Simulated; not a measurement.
Question: MgS (rock salt, Fm-3m) is relaxed with the unnamed program at the PBEsol level (PAW). What lattice parameters of the conventional cell result?

Answer: a = 5.182 Å.

Question: Is it a metal or does it have a gap at this level?

Answer: A gap of 2.73 eV, indirect.

Measured, for comparison: a (Å) 5.188 [static lattice; 0 K; as given in Tamar Goldzak, Xiao Wang, Hong-Zhou Ye et al., The Journal of Chemical Physics (2022), arXiv:2208.04865] against 5.182. The calculation is for a static lattice.

The cell was relaxed with PBEsol under the symmetry of its start; phonons on a q-mesh show no instability. The volume moved by -30 % from the start of the relaxation.

Potentials: the later of the program's two PAW sets.
